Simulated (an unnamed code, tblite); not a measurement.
**The cluster Sc2B2: which spin state is lowest**

Aim: set other spin states of the cluster Sc2B2 against its singlet, on many levels of theory.

Program: unnamed code, Gaussian basis. Level of theory: as each input shows. These are calculated values, not measurements.

Plan: triplet, relaxed (GFN1-xTB, GFN2-xTB, PBE0-D4/def2-TZVP, PBE-D4/def2-TZVP, r2SCAN-D4/def2-TZVP, B2PLYP/def2-TZVP, ωB97X-V/def2-TZVP, PBE-QIDH/def2-TZVP, HF/def2-TZVP, ωB97M-V/def2-TZVP, HF/6-31G, B3LYP-D4/6-31G, RPA/def2-TZVP); quintet, relaxed (GFN1-xTB, GFN2-xTB, PBE0-D4/def2-TZVP, PBE-D4/def2-TZVP, r2SCAN-D4/def2-TZVP, B2PLYP/def2-TZVP, ωB97X-V/def2-TZVP, PBE-QIDH/def2-TZVP, HF/def2-TZVP, ωB97M-V/def2-TZVP, HF/6-31G, B3LYP-D4/6-31G, RPA/def2-TZVP); broken-symmetry singlet, at the geometry of the singlet (PBE0-D4/def2-TZVP, PBE-D4/def2-TZVP, r2SCAN-D4/def2-TZVP); the singlet's energies come from earlier runs.

1 further run of the same task is left out (set aside as unsound or not needed).

### 1 The geometry

The geometry is that of the singlet, from an earlier relaxation (r2SCAN-D4/def2-SVP). At that level it is the lowest of the isomers that a small search found.

4 atoms, charge 0, spin multiplicity 1.

Atoms are counted from 1 here; the program's logs count them from 0.

Bond lengths: Sc1–B3 2.230 Å, Sc1–B4 2.230 Å, Sc2–B3 2.230 Å, Sc2–B4 2.231 Å, B3–B4 1.549 Å. Angles: B3–Sc1–B4 40.6°, B3–Sc2–B4 40.6°, Sc1–B3–Sc2 75.9°, Sc1–B3–B4 69.7°, Sc2–B3–B4 69.7°, Sc1–B4–Sc2 75.9°, Sc1–B4–B3 69.7°, Sc2–B4–B3 69.7°.

Geometry (Å):

```
atom    x (Å)    y (Å)    z (Å)
 Sc1  -0.3646   1.4951   0.3695
 Sc2   0.7023  -0.9340   1.0675
  B3   0.5255  -0.0486  -0.9721
  B4  -0.8631  -0.5124  -0.4648
```

No spin-orbit coupling is included.

### 2 Relaxing the triplet

Contents of in.yaml:

```yaml
crystal:
  periodic: [false, false, false]
  atoms:
    - {symbol: Sc, position_ang: [-0.364635, 1.495071, 0.369466]}
    - {symbol: Sc, position_ang: [0.702257, -0.934036, 1.067464]}
    - {symbol: B, position_ang: [0.525462, -0.048629, -0.972100]}
    - {symbol: B, position_ang: [-0.863093, -0.512396, -0.464830]}
basis:
  gaussian: {orbitals: def2-SVP}
magnetization: {spin_polarized: true, initial_magnetization: 2}
hamiltonian: {xc: r2scan, dispersion: d4}
scf: {omitted_lower_state_checks: [starts]}
output: {orbitals: {seedname: orbitals}}
relax: {f_tol: 0.02, max_steps: 100}
```

Started as:

```
$ dft run in.yaml --threads 2 --pin off --events-out ev --progress --plain --max-ram 4352MiB
```

What it wrote, cut to the lines that bear on the results:

```text
Functional definition: r2SCAN
  name "r2SCAN"
  cite "Furness, Kaplan, Ning, Perdew & Sun, J. Phys. Chem. Lett. 11, 8208 (2020) doi:10.1021/acs.jpclett.0c02405"
  cite "Furness, Kaplan, Ning, Perdew & Sun, J. Phys. Chem. Lett. 11, 9248 (2020) doi:10.1021/acs.jpclett.0c03077"
  parent r2scan
[...]
1072 factors; their error is unknown
[...]
mean field -42737.80506889 eV, -1570.5853675569 hartree, gradient 5.1e-6 eV, S^2 2.029881; 0 other end points of the search recorded, 0 dependent functions left out
[...]
reference -42737.80510902 eV, -1570.5853690317 hartree; 27, 25 occupied and 63, 65 virtual orbitals, 1072 factors
[...]
mean field -42737.81374620 eV, -1570.5856864424 hartree, gradient 1.1e-5 eV, S^2 2.030100; 0 other end points of the search recorded, 0 dependent functions left out
[...]
reference -42737.81378615 eV, -1570.5856879102 hartree; 27, 25 occupied and 63, 65 virtual orbitals, 1072 factors
Total energy: -42737.83477477 eV, -1570.5864592278 hartree
Atom 0 at    -0.354425     1.477783     0.381453 Å, force     0.000210    -0.002245    -0.001595 eV/Å
Atom 1 at     0.694952    -0.911779     1.068018 Å, force    -0.001201     0.000692    -0.002465 eV/Å
Atom 2 at     0.531711    -0.048450    -0.981237 Å, force    -0.003665    -0.000533     0.003493 eV/Å
Atom 3 at    -0.872248    -0.517543    -0.468234 Å, force     0.004655     0.002086     0.000567 eV/Å
Dipole moment:     0.283883     0.471838     1.208334 e Å
Checks for a lower state left out: starts
```

Wall time 1.7 min (2 threads of Arm Neoverse V2, shared host).

Step by step:

```
step  energy from step 1 (eV)  largest force component (eV/Å)
   1                   0.0000                          0.3948
   2                  -0.0059                          0.1688
   3                  -0.0085                          0.0575
   4                  -0.0087                          0.0047
```

Close pairs (by a distance rule), those that changed most:

```
   bond  before (Å)  after (Å)  change (Å)
Sc1–Sc2       2.743      2.699      -0.045
  B3–B4       1.549      1.567      +0.017
 Sc2–B4       2.231      2.230      -0.001
 Sc2–B3       2.230      2.230      -0.001
 Sc1–B3       2.230      2.230      -0.001
 Sc1–B4       2.230      2.230      -0.001
```

### 3 Triplet, first pass, PBE0-D4/def2-SVP

start.molden holds the orbitals of an earlier run on this state, given as this run's starting guess.

Contents of in.yaml:

```yaml
crystal:
  periodic: [false, false, false]
  atoms:
    - {symbol: Sc, position_ang: [-0.354425, 1.477783, 0.381453]}
    - {symbol: Sc, position_ang: [0.694952, -0.911779, 1.068018]}
    - {symbol: B, position_ang: [0.531711, -0.048450, -0.981237]}
    - {symbol: B, position_ang: [-0.872248, -0.517543, -0.468234]}
basis:
  gaussian: {orbitals: def2-SVP, initial_orbitals: start.molden}
magnetization: {spin_polarized: true, initial_magnetization: 2}
hamiltonian: {xc: pbe0, dispersion: d4}
output: {orbitals: {seedname: orbitals}}
```

The command is unchanged.

What it wrote, cut to the lines that bear on the results:

```text
Functional definition: PBE0
  name "PBE0"
  cite "Adamo & Barone, J. Chem. Phys. 110, 6158 (1999) doi:10.1063/1.478522"
  cite "Perdew, Burke & Ernzerhof, Phys. Rev. Lett. 77, 3865 (1996) doi:10.1103/PhysRevLett.77.3865"
  parent pbe
[...]
984 factors; integrals over basis functions are off by at most 7.4e-4 eV
[...]
mean field -42727.80872723 eV, -1570.2180087769 hartree, gradient 6.0e-6 eV, S^2 2.030221; 7 other end points of the search recorded, 0 dependent functions left out
reference -42727.80876446 eV, -1570.2180101451 hartree; 27, 25 occupied and 63, 65 virtual orbitals, 984 factors
Total energy: -42727.90749318 eV, -1570.2216383583 hartree
```

Wall time 16 s (2 threads of Arm Neoverse V2, shared host).

From the report: HOMO -3.79 eV, LUMO -1.78 eV (over both spins); ⟨S²⟩ 2.030 (pure: 2.00).

### 4 Triplet, GFN1-xTB

Tight binding, by tblite at 300 K electronic temperature and without a spin-polarisation term:

```python
tblite.interface.Calculator('GFN1-xTB', numbers, positions, charge=0, uhf=2).singlepoint()
```

Energy -131.1838 eV.

### 5 Triplet, GFN2-xTB

Tight binding, by tblite at 300 K electronic temperature and without a spin-polarisation term:

```python
tblite.interface.Calculator('GFN2-xTB', numbers, positions, charge=0, uhf=2).singlepoint()
```

Energy -113.2921 eV.

### 6 Triplet, PBE0-D4/def2-TZVP

Edit in.yaml of step 3 so:

```diff
@@ -8,5 +8,6 @@
 basis:
-  gaussian: {orbitals: def2-SVP, initial_orbitals: start.molden}
+  gaussian: {orbitals: def2-TZVP, initial_orbitals: start.molden}
 magnetization: {spin_polarized: true, initial_magnetization: 2}
 hamiltonian: {xc: pbe0, dispersion: d4}
+scf: {omitted_lower_state_checks: [starts]}
 output: {orbitals: {seedname: orbitals}}
```

Same command.

What it wrote, cut to the lines that bear on the results:

```text
Functional definition: PBE0
  name "PBE0"
  cite "Adamo & Barone, J. Chem. Phys. 110, 6158 (1999) doi:10.1063/1.478522"
  cite "Perdew, Burke & Ernzerhof, Phys. Rev. Lett. 77, 3865 (1996) doi:10.1103/PhysRevLett.77.3865"
  parent pbe
[...]
1444 factors; their error is unknown
[...]
mean field -42734.58292781 eV, -1570.4669560564 hartree, gradient 8.2e-6 eV, S^2 2.022220; 0 other end points of the search recorded, 0 dependent functions left out
reference -42734.58295589 eV, -1570.4669570882 hartree; 27, 25 occupied and 125, 127 virtual orbitals, 1444 factors
Total energy: -42734.68168460 eV, -1570.4705853014 hartree
Checks for a lower state left out: starts
```

Run time: 21 s. Hardware: 2 threads of Arm Neoverse V2, shared host; peak memory 0.75 GiB.

From the report: HOMO -3.95 eV, LUMO -1.98 eV (over both spins); ⟨S²⟩ 2.022 (pure: 2.00).

### 7 Triplet, PBE-D4/def2-TZVP

Edit in.yaml of step 6 so:

```diff
@@ -10,3 +10,3 @@
 magnetization: {spin_polarized: true, initial_magnetization: 2}
-hamiltonian: {xc: pbe0, dispersion: d4}
+hamiltonian: {xc: pbe, dispersion: d4}
 scf: {omitted_lower_state_checks: [starts]}
```

Same command.

What it wrote, cut to the lines that bear on the results:

```text
Functional definition: PBE
  name "PBE"
  cite "Perdew, Burke & Ernzerhof, Phys. Rev. Lett. 77, 3865 (1996) doi:10.1103/PhysRevLett.77.3865"
  parent pbe
[...]
1234 factors; their error is unknown
[...]
mean field -42733.59434598 eV, -1570.4306263442 hartree, gradient 1.4e-5 eV, S^2 2.009958; 0 other end points of the search recorded, 0 dependent functions left out
reference -42733.59438291 eV, -1570.4306277012 hartree; 27, 25 occupied and 125, 127 virtual orbitals, 1234 factors
Total energy: -42733.71235436 eV, -1570.4349630723 hartree
Checks for a lower state left out: starts
```

It took 6.5 s on 2 threads of Arm Neoverse V2, shared host.

Report: HOMO -3.13 eV, LUMO -2.72 eV (over both spins); ⟨S²⟩ 2.010 (pure: 2.00).

### 8 Triplet, r2SCAN-D4/def2-TZVP

Edit in.yaml of step 7 so:

```diff
@@ -10,3 +10,3 @@
 magnetization: {spin_polarized: true, initial_magnetization: 2}
-hamiltonian: {xc: pbe, dispersion: d4}
+hamiltonian: {xc: r2scan, dispersion: d4}
 scf: {omitted_lower_state_checks: [starts]}
```

Same command.

What it wrote, cut to the lines that bear on the results:

```text
Functional definition: r2SCAN
  name "r2SCAN"
  cite "Furness, Kaplan, Ning, Perdew & Sun, J. Phys. Chem. Lett. 11, 8208 (2020) doi:10.1021/acs.jpclett.0c02405"
  cite "Furness, Kaplan, Ning, Perdew & Sun, J. Phys. Chem. Lett. 11, 9248 (2020) doi:10.1021/acs.jpclett.0c03077"
  parent r2scan
[...]
1234 factors; their error is unknown
[...]
mean field -42744.48974364 eV, -1570.8310248229 hartree, gradient 2.7e-6 eV, S^2 2.021805; 0 other end points of the search recorded, 0 dependent functions left out
reference -42744.48977233 eV, -1570.8310258773 hartree; 27, 25 occupied and 125, 127 virtual orbitals, 1234 factors
Total energy: -42744.51076095 eV, -1570.8317971949 hartree
Checks for a lower state left out: starts
```

Run time: 35 s. Hardware: 2 threads of Arm Neoverse V2, shared host.

Report: HOMO -3.26 eV, LUMO -2.49 eV (over both spins); ⟨S²⟩ 2.022 (pure: 2.00).

### 9 Triplet, B2PLYP/def2-TZVP

Edit in.yaml of step 8 so:

```diff
@@ -10,4 +10,3 @@
 magnetization: {spin_polarized: true, initial_magnetization: 2}
-hamiltonian: {xc: r2scan, dispersion: d4}
+hamiltonian: {xc: {name: B2PLYP}}
 scf: {omitted_lower_state_checks: [starts]}
-output: {orbitals: {seedname: orbitals}}
```

Same command.

What it wrote, cut to the lines that bear on the results:

```text
Functional definition: B2PLYP
  name "B2PLYP"
  cite "Grimme, J. Chem. Phys. 124, 034108 (2006) doi:10.1063/1.2148954"
  cite "Becke, Phys. Rev. A 38, 3098 (1988) doi:10.1103/PhysRevA.38.3098"
  cite "Lee, Yang & Parr, Phys. Rev. B 37, 785 (1988) doi:10.1103/PhysRevB.37.785"
[...]
1264 factors; integrals over basis functions are off by at most 7.8e-4 eV
[...]
mean field -42728.70473231 eV, -1570.2509363559 hartree, gradient 3.2e-6 eV, S^2 2.084804; 0 other end points of the search recorded, 0 dependent functions left out
12 core orbitals not correlated: weight in the atoms' cores, before any rotation towards them, 1.000 or more for the frozen orbitals, at most 0.000 for the correlated occupied ones
reference -42728.70485600 eV, -1570.2509409017 hartree; 15, 13 occupied and 125, 127 virtual orbitals, 1264 factors
second order -28.56789992 eV of doubles, -0.00000000 eV of singles
Total energy: -42736.41818898 eV, -1570.5344006604 hartree
Checks for a lower state left out: starts
```

It took 21 s on 2 threads of Arm Neoverse V2, shared host.

Report: ⟨S²⟩ 2.085 (pure: 2.00).

### 10 Triplet, ωB97X-V/def2-TZVP

Edit in.yaml of step 9 so:

```diff
@@ -10,3 +10,4 @@
 magnetization: {spin_polarized: true, initial_magnetization: 2}
-hamiltonian: {xc: {name: B2PLYP}}
+hamiltonian: {xc: {name: wB97X-V}}
 scf: {omitted_lower_state_checks: [starts]}
+output: {orbitals: {seedname: orbitals}}
```

Same command.

What it wrote, cut to the lines that bear on the results:

```text
Functional definition: wB97X-V
  name "wB97X-V"
  cite "Mardirossian & Head-Gordon, Phys. Chem. Chem. Phys. 16, 9904 (2014) doi:10.1039/C3CP54374A"
  cite "Becke, J. Chem. Phys. 107, 8554 (1997) doi:10.1063/1.475007"
  cite "Vydrov & Van Voorhis, J. Chem. Phys. 133, 244103 (2010) doi:10.1063/1.3521275"
[...]
      + integral(e_c_pw_opposite_spin*poly(b97_u_opposite, cos0, cos1)) + vv10(b, c)
[...]
1400 factors; their error is unknown
288 factors; integrals over basis functions are off by at most 8.0e-6 eV
[...]
mean field -42739.51266650 eV, -1570.6481206117 hartree, gradient 9.8e-6 eV, S^2 2.028590; 0 other end points of the search recorded, 0 dependent functions left out
reference -42739.51266494 eV, -1570.6481205544 hartree; 27, 25 occupied and 125, 127 virtual orbitals, 1400 factors
Total energy: -42739.51266494 eV, -1570.6481205544 hartree
Checks for a lower state left out: starts
```

Wall time 82 s (2 threads of Arm Neoverse V2, shared host); peak memory 1 GiB.

HOMO -6.10 eV, LUMO -0.47 eV (over both spins); ⟨S²⟩ 2.029 (pure: 2.00).

### 11 Triplet, PBE-QIDH/def2-TZVP

Edit in.yaml of step 10 so:

```diff
@@ -10,4 +10,3 @@
 magnetization: {spin_polarized: true, initial_magnetization: 2}
-hamiltonian: {xc: {name: wB97X-V}}
+hamiltonian: {xc: {name: PBE-QIDH}}
 scf: {omitted_lower_state_checks: [starts]}
-output: {orbitals: {seedname: orbitals}}
```

Launched as before.

What it wrote, cut to the lines that bear on the results:

```text
Functional definition: PBE-QIDH
  name "PBE-QIDH"
  cite "Brémond, Sancho-García, Pérez-Jiménez & Adamo, J. Chem. Phys. 141, 031101 (2014) doi:10.1063/1.4890314"
  cite "Perdew, Burke & Ernzerhof, Phys. Rev. Lett. 77, 3865 (1996) doi:10.1103/PhysRevLett.77.3865"
[...]
1264 factors; integrals over basis functions are off by at most 7.8e-4 eV
[...]
mean field -42719.16174297 eV, -1569.9002379664 hartree, gradient 7.4e-8 eV, S^2 2.220924; 0 other end points of the search recorded, 0 dependent functions left out
12 core orbitals not correlated: weight in the atoms' cores, before any rotation towards them, 1.000 or more for the frozen orbitals, at most 0.000 for the correlated occupied ones
reference -42719.16175484 eV, -1569.9002384024 hartree; 15, 13 occupied and 125, 127 virtual orbitals, 1264 factors
second order -24.83952198 eV of doubles, -0.00000000 eV of singles
Total energy: -42727.44159550 eV, -1570.2045169344 hartree
Checks for a lower state left out: starts
```

Run time: 36 s. Hardware: 2 threads of Arm Neoverse V2, shared host.

⟨S²⟩ 2.221 (pure: 2.00). Doubts: spin contamination.

### 12 Triplet, HF/def2-TZVP

Edit in.yaml of step 11 so:

```diff
@@ -10,3 +10,4 @@
 magnetization: {spin_polarized: true, initial_magnetization: 2}
-hamiltonian: {xc: {name: PBE-QIDH}}
+hamiltonian: {xc: hf}
 scf: {omitted_lower_state_checks: [starts]}
+output: {orbitals: {seedname: orbitals}}
```

Launched as before.

What it wrote, cut to the lines that bear on the results:

```text
Functional definition: HF
  name "HF"
  cite "Fock, Z. Phys. 61, 126 (1930) doi:10.1007/BF01340294"
  parent pbe
[...]
1808 factors; their error is unknown
[...]
mean field -42685.51502636 eV, -1568.6637439376 hartree, gradient 8.7e-6 eV, S^2 2.924276; 0 other end points of the search recorded, 0 dependent functions left out
reference -42685.51502636 eV, -1568.6637439376 hartree; 27, 25 occupied and 125, 127 virtual orbitals, 1808 factors
Total energy: -42685.51502636 eV, -1568.6637439376 hartree
Checks for a lower state left out: starts
```

Wall time 25 s (2 threads of Arm Neoverse V2, shared host); peak memory 0.71 GiB.

HOMO -6.24 eV, LUMO -0.10 eV (over both spins); ⟨S²⟩ 2.924 (pure: 2.00). Doubts: spin contamination.

### 13 Triplet, ωB97M-V/def2-TZVP

Edit in.yaml of step 12 so:

```diff
@@ -10,3 +10,3 @@
 magnetization: {spin_polarized: true, initial_magnetization: 2}
-hamiltonian: {xc: hf}
+hamiltonian: {xc: {name: wB97M-V}}
 scf: {omitted_lower_state_checks: [starts]}
```

Same command.

What it wrote, cut to the lines that bear on the results:

```text
Functional definition: wB97M-V
  name "wB97M-V"
  cite "Mardirossian & Head-Gordon, J. Chem. Phys. 144, 214110 (2016) doi:10.1063/1.4952647"
  cite "Becke, J. Chem. Phys. 107, 8554 (1997) doi:10.1063/1.475007"
  cite "Vydrov & Van Voorhis, J. Chem. Phys. 133, 244103 (2010) doi:10.1063/1.3521275"
  # Of w^i u^j: cxij and so on, Table III.
[...]
  gx(w, u) = 1 - cx + cx01*u + cx10*w
[...]
1372 factors; their error is unknown
288 factors; integrals over basis functions are off by at most 8.0e-6 eV
[...]
mean field -42743.21573605 eV, -1570.7842059077 hartree, gradient 1.0e-5 eV, S^2 2.011872; 0 other end points of the search recorded, 0 dependent functions left out
reference -42743.21577901 eV, -1570.7842074862 hartree; 27, 25 occupied and 125, 127 virtual orbitals, 1372 factors
Total energy: -42743.21577901 eV, -1570.7842074862 hartree
Checks for a lower state left out: starts
```

It took 1.8 min on 2 threads of Arm Neoverse V2, shared host; peak memory 1.1 GiB.

From the report: HOMO -6.12 eV, LUMO -0.66 eV (over both spins); ⟨S²⟩ 2.012 (pure: 2.00).

[end of part 1 of 3]
